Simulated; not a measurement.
# Ethane (C2H6): single points with varied inputs, part 2 of 2

Gaussian basis; the settings change from run to run. The steps go on from the part before.

**6. wPBEh/def2-TZVPD**

This run has unrestricted orbitals, relativity set to scalar.

The input, in.yaml:

```yaml
crystal:
  periodic: [false, false, false]
  atoms:
    - {symbol: C, position_ang: [-0.326768, 0.132190, -0.672504]}
    - {symbol: C, position_ang: [0.326766, -0.132188, 0.672507]}
    - {symbol: H, position_ang: [0.070462, -0.529575, -1.445884]}
    - {symbol: H, position_ang: [-1.407055, -0.025697, -0.628957]}
    - {symbol: H, position_ang: [-0.158626, 1.160154, -1.002444]}
    - {symbol: H, position_ang: [-0.070402, 0.529638, 1.445868]}
    - {symbol: H, position_ang: [1.407064, 0.025616, 0.628938]}
    - {symbol: H, position_ang: [0.158549, -1.160127, 1.002486]}
basis:
  gaussian: {orbitals: def2-TZVPD}
magnetization: {spin_polarized: true, initial_magnetization: 0}
hamiltonian: {xc: {name: wPBEh}, pseudopotentials: {relativity: scalar}}
output: {forces: true}
```

Launch:

```sh
dft run in.yaml --threads 2 --pin off --events-out ev --progress --plain --max-ram 32768MiB --backend cpu
```

Log, shortened:

```text
Functional definition: wPBEh
  name "wPBEh"
  cite "Heyd, Scuseria & Ernzerhof, J. Chem. Phys. 118, 8207 (2003) doi:10.1063/1.1564060"
  cite "Krukau, Vydrov, Izmaylov & Scuseria, J. Chem. Phys. 125, 224106 (2006) doi:10.1063/1.2404663"
  cite "Heyd & Scuseria, J. Chem. Phys. 120, 7274 (2004) doi:10.1063/1.1668634"
  cite "Ernzerhof & Perdew, J. Chem. Phys. 109, 3313 (1998) doi:10.1063/1.476928"
  cite "Perdew, Burke & Ernzerhof, Phys. Rev. Lett. 77, 3865 (1996) doi:10.1103/PhysRevLett.77.3865"
  parent pbe
[...]
654 factors; their error is unknown
130 factors; integrals over basis functions are off by at most 3.1e-7 eV
[...]
mean field -2171.07668645 eV, -79.7855966185 hartree, gradient 6.4e-6 eV, S^2 0.000000; 0 other end points of the search recorded, 0 dependent functions left out
[...]
reference -2171.07672725 eV, -79.7855981178 hartree; 9, 9 occupied and 119, 119 virtual orbitals, 654 factors
Total energy: -2171.07672725 eV, -79.7855981178 hartree
Relativity: scalar
Atom 0 at    -0.326768     0.132190    -0.672504 Å, force    -0.003604     0.001526    -0.007822 eV/Å
Atom 1 at     0.326766    -0.132188     0.672507 Å, force     0.003581    -0.001489     0.007826 eV/Å
Atom 2 at     0.070462    -0.529575    -1.445884 Å, force    -0.004354     0.006421     0.005984 eV/Å
Atom 3 at    -1.407055    -0.025697    -0.628957 Å, force     0.009578     0.001715    -0.001546 eV/Å
Atom 4 at    -0.158626     1.160154    -1.002444 Å, force    -0.002166    -0.009375     0.001856 eV/Å
Atom 5 at    -0.070402     0.529638     1.445868 Å, force     0.004339    -0.006471    -0.005994 eV/Å
Atom 6 at     1.407064     0.025616     0.628938 Å, force    -0.009574    -0.001693     0.001554 eV/Å
Atom 7 at     0.158549    -1.160127     1.002486 Å, force     0.002199     0.009366    -0.001858 eV/Å
Dipole moment:     0.000000     0.000000    -0.000000 e Å
```

It took 1.7 s on 2 threads, shared host.

Largest force 0.010 eV/Å, dipole 0.00 D, ⟨S²⟩ 0.000.

**7. revPBE/STO-3G**

Set apart from the defaults: multiplicity 3, a grid of angular degree 23.

in.yaml, as its differences from that of step 6:

```diff
@@ -12,5 +12,4 @@
 basis:
-  gaussian: {orbitals: def2-TZVPD}
-magnetization: {spin_polarized: true, initial_magnetization: 0}
-hamiltonian: {xc: {name: wPBEh}, pseudopotentials: {relativity: scalar}}
-output: {forces: true}
+  gaussian: {orbitals: STO-3G, final_grid: {core_spheres: 8, valence_spheres: 7, degree: 23}}
+magnetization: {spin_polarized: true, initial_magnetization: 2}
+hamiltonian: {xc: {name: revPBE}}
```

Launched as before.

Log, shortened:

```text
Functional definition: revPBE
  name "revPBE"
  cite "Zhang & Yang, Phys. Rev. Lett. 80, 890 (1998) doi:10.1103/PhysRevLett.80.890"
  cite "Perdew, Burke & Ernzerhof, Phys. Rev. Lett. 77, 3865 (1996) doi:10.1103/PhysRevLett.77.3865"
[...]
220 factors; integrals over basis functions are off by at most 3.8e-5 eV
[...]
mean field -2129.95934835 eV, -78.2745623135 hartree, gradient 2.3e-6 eV, S^2 2.001554; 18 other end points of the search recorded, 0 dependent functions left out
reference -2129.95936176 eV, -78.2745628064 hartree; 10, 8 occupied and 6, 8 virtual orbitals, 220 factors
Total energy: -2129.95936176 eV, -78.2745628064 hartree
```

Run time: 1.4 s. Hardware: 2 threads, shared host.

⟨S²⟩ 2.002.

**8. PBE-QIDH/ANO-RCC-VTZP**

This run has coordinates scaled by 1.12, a point charge of 1.00 e beside it.

The input, in.yaml:

```yaml
crystal:
  periodic: [false, false, false]
  atoms:
    - {symbol: C, position_ang: [-0.365981, 0.148053, -0.753204]}
    - {symbol: C, position_ang: [0.365978, -0.148050, 0.753208]}
    - {symbol: H, position_ang: [0.078917, -0.593124, -1.619390]}
    - {symbol: H, position_ang: [-1.575902, -0.028780, -0.704432]}
    - {symbol: H, position_ang: [-0.177661, 1.299372, -1.122737]}
    - {symbol: H, position_ang: [-0.078850, 0.593194, 1.619372]}
    - {symbol: H, position_ang: [1.575912, 0.028690, 0.704410]}
    - {symbol: H, position_ang: [0.177575, -1.299343, 1.122784]}
basis:
  gaussian: {orbitals: ANO-RCC-VTZP, point_charges: [{charge: 1.00, position_ang: [4.846, -0.348, 0.938]}]}
hamiltonian: {xc: {name: PBE-QIDH}}
output: {forces: true}
```

The command is unchanged.

Log, shortened:

```text
Functional definition: PBE-QIDH
  name "PBE-QIDH"
  cite "Brémond, Sancho-García, Pérez-Jiménez & Adamo, J. Chem. Phys. 141, 031101 (2014) doi:10.1063/1.4890314"
  cite "Perdew, Burke & Ernzerhof, Phys. Rev. Lett. 77, 3865 (1996) doi:10.1103/PhysRevLett.77.3865"
[...]
810 factors; integrals over basis functions are off by at most 1.1e-3 eV
[...]
mean field -2165.03310526 eV, -79.5634991062 hartree, gradient 2.9e-6 eV, S^2 0.000000; 0 other end points of the search recorded, 0 dependent functions left out
2 core orbitals not correlated: weight in the atoms' cores, before any rotation towards them, 1.000 or more for the frozen orbitals, at most 0.000 for the correlated occupied ones
reference -2165.03312134 eV, -79.5634996972 hartree; 7, 7 occupied and 135, 135 virtual orbitals, 810 factors
second order -11.68859735 eV of doubles, -0.00000000 eV of singles
[...]
Total energy: -2168.92932046 eV, -79.7066823738 hartree
Relativity: scalar
Atom 0 at    -0.365981     0.148053    -0.753204 Å, force    -0.033687     0.079826    -0.299153 eV/Å
Atom 1 at     0.365978    -0.148050     0.753208 Å, force    -0.309405    -0.121364     0.218199 eV/Å
Atom 2 at     0.078917    -0.593124    -1.619390 Å, force    -1.167234     1.973217     2.471186 eV/Å
Atom 3 at    -1.575902    -0.028780    -0.704432 Å, force     3.407583     0.447623     0.040270 eV/Å
Atom 4 at    -0.177661     1.299372    -1.122737 Å, force    -0.464773    -3.153947     1.142034 eV/Å
Atom 5 at    -0.078850     0.593194     1.619372 Å, force     1.232534    -1.996245    -2.465458 eV/Å
Atom 6 at     1.575912     0.028690     0.704410 Å, force    -3.067456    -0.381849     0.001633 eV/Å
Atom 7 at     0.177575    -1.299343     1.122784 Å, force     0.489495     3.149300    -1.106349 eV/Å
Dipole moment:    -0.248138     0.013119    -0.052850 e Å
```

Wall time 7.5 s (2 threads, shared host).

Largest force 3.437 eV/Å, dipole 1.22 D.

**9. B2PLYP/cc-pVTZ-DK**

This run has atoms shaken by 0.15 Å.

The input, in.yaml:

```yaml
crystal:
  periodic: [false, false, false]
  atoms:
    - {symbol: C, position_ang: [0.037845, 0.250265, -0.438963]}
    - {symbol: C, position_ang: [0.446556, -0.146497, 0.719550]}
    - {symbol: H, position_ang: [0.153457, -0.525470, -1.344865]}
    - {symbol: H, position_ang: [-1.442475, -0.101535, -0.549156]}
    - {symbol: H, position_ang: [-0.288348, 1.217609, -0.950739]}
    - {symbol: H, position_ang: [-0.250418, 0.642784, 1.426571]}
    - {symbol: H, position_ang: [1.461500, 0.202144, 0.404232]}
    - {symbol: H, position_ang: [0.012151, -1.099878, 0.993377]}
basis:
  gaussian: {orbitals: cc-pVTZ-DK}
hamiltonian: {xc: {name: B2PLYP}}
```

The command is unchanged.

Log, shortened:

```text
Functional definition: B2PLYP
  name "B2PLYP"
  cite "Grimme, J. Chem. Phys. 124, 034108 (2006) doi:10.1063/1.2148954"
  cite "Becke, Phys. Rev. A 38, 3098 (1988) doi:10.1103/PhysRevA.38.3098"
  cite "Lee, Yang & Parr, Phys. Rev. B 37, 785 (1988) doi:10.1103/PhysRevB.37.785"
[...]
791 factors; integrals over basis functions are off by at most 1.1e-3 eV
[...]
mean field -2163.03941168 eV, -79.4902322185 hartree, gradient 3.6e-6 eV, S^2 0.000000; 0 other end points of the search recorded, 0 dependent functions left out
2 core orbitals not correlated: weight in the atoms' cores, before any rotation towards them, 1.000 or more for the frozen orbitals, at most 0.000 for the correlated occupied ones
reference -2163.03955086 eV, -79.4902373331 hartree; 7, 7 occupied and 135, 135 virtual orbitals, 791 factors
second order -12.87298915 eV of doubles, -0.00000000 eV of singles
Total energy: -2166.51525793 eV, -79.6179672121 hartree
Relativity: scalar
```

It took 1.6 s on 2 threads, shared host.

**10. B3LYP/pcseg-2**

Options: multiplicity 3, atoms shaken by 0.03 Å, a grid of angular degree 23, D3(BJ) dispersion.

The input, in.yaml:

```yaml
crystal:
  periodic: [false, false, false]
  atoms:
    - {symbol: C, position_ang: [-0.339188, 0.144067, -0.615979]}
    - {symbol: C, position_ang: [0.335946, -0.069927, 0.660854]}
    - {symbol: H, position_ang: [0.096130, -0.566988, -1.450872]}
    - {symbol: H, position_ang: [-1.468430, -0.059238, -0.630374]}
    - {symbol: H, position_ang: [-0.184842, 1.130770, -0.990846]}
    - {symbol: H, position_ang: [-0.044071, 0.502611, 1.478634]}
    - {symbol: H, position_ang: [1.453467, 0.010303, 0.587868]}
    - {symbol: H, position_ang: [0.213213, -1.155946, 1.053649]}
basis:
  gaussian: {orbitals: pcseg-2, final_grid: {core_spheres: 8, valence_spheres: 7, degree: 23}}
magnetization: {spin_polarized: true, initial_magnetization: 2}
hamiltonian: {xc: {name: B3LYP}, dispersion: d3bj}
output: {forces: true}
```

The command is unchanged.

Log, shortened:

```text
Functional definition: B3LYP
  name "B3LYP"
  cite "Stephens, Devlin, Chabalowski & Frisch, J. Phys. Chem. 98, 11623 (1994) doi:10.1021/j100096a001"
  cite "Becke, Phys. Rev. A 38, 3098 (1988) doi:10.1103/PhysRevA.38.3098"
  cite "Lee, Yang & Parr, Phys. Rev. B 37, 785 (1988) doi:10.1103/PhysRevB.37.785"
  cite "Vosko, Wilk & Nusair, Can. J. Phys. 58, 1200 (1980) doi:10.1139/p80-159"
[...]
632 factors; their error is unknown
[...]
mean field -2164.68802811 eV, -79.5508177549 hartree, gradient 1.3e-5 eV, S^2 2.003423; 6 other end points of the search recorded, 0 dependent functions left out
[...]
reference -2164.68832207 eV, -79.5508285576 hartree; 10, 8 occupied and 134, 136 virtual orbitals, 632 factors
Total energy: -2164.83527556 eV, -79.5562289988 hartree
Atom 0 at    -0.339188     0.144067    -0.615979 Å, force    -1.336256    -3.832260     0.506908 eV/Å
Atom 1 at     0.335946    -0.069927     0.660854 Å, force     1.258965     2.455020    -2.553377 eV/Å
Atom 2 at     0.096130    -0.566988    -1.450872 Å, force     0.305811     1.017535     0.739260 eV/Å
Atom 3 at    -1.468430    -0.059238    -0.630374 Å, force     1.045475     0.804510     0.655270 eV/Å
Atom 4 at    -0.184842     1.130770    -0.990846 Å, force     0.373930     1.663821    -1.087681 eV/Å
Atom 5 at    -0.044071     0.502611     1.478634 Å, force    -1.128001     0.004671     1.236943 eV/Å
Atom 6 at     1.453467     0.010303     0.587868 Å, force    -0.344951    -0.599887    -0.166105 eV/Å
Atom 7 at     0.213213    -1.155946     1.053649 Å, force    -0.174972    -1.513410     0.668782 eV/Å
Dipole moment:    -0.046821     0.312335    -0.081375 e Å
```

It took 2.9 s on 2 threads, shared host.

Largest force 4.090 eV/Å, dipole 1.57 D, ⟨S²⟩ 2.003.

**11. The runs in one table**

```
                level  charge  multiplicity              geometry  functions  energy (eV)    time
    CAM-B3LYP/cc-pVTZ       1             2               relaxed        144    -2159.239   6.5 s
       r2SCAN0/6-31G*       0             1                shaken         42    -2170.133  0.55 s
 wB97M-V/ANO-RCC-VTZP       0             3                shaken        144    -2163.562    61 s
     B2GP-PLYP/6-31G*       1             2               relaxed         42    -2155.939   3.5 s
     wPBEh/def2-TZVPD       0             1               relaxed        128    -2171.077   1.7 s
        revPBE/STO-3G       0             3               relaxed         16    -2129.959   1.4 s
PBE-QIDH/ANO-RCC-VTZP       0             1  scaled, point charge        144    -2168.929   7.5 s
    B2PLYP/cc-pVTZ-DK       0             1                shaken        144    -2166.515   1.6 s
        B3LYP/pcseg-2       0             3                shaken        144    -2164.835   2.9 s
```

**12. Outcome**

What follows sums up all 2 parts.

| quantity | value |
| --- | --- |
| runs | 9 |
| quickest | r2SCAN0/6-31G*, 0.55 s |
| slowest | wB97M-V/ANO-RCC-VTZP, 61 s |

The runs differ in state or geometry as well as level, so their energies can't be set against each other. wB97M-V/ANO-RCC-VTZP took 111 times as long as r2SCAN0/6-31G*. The jobs differ in tasks and options as well as level. At the PBE0-D4/def2-TZVP geometry and in the same state, runs without warnings or point charges leave forces up to 0.01 eV/Å (wPBEh/def2-TZVPD).
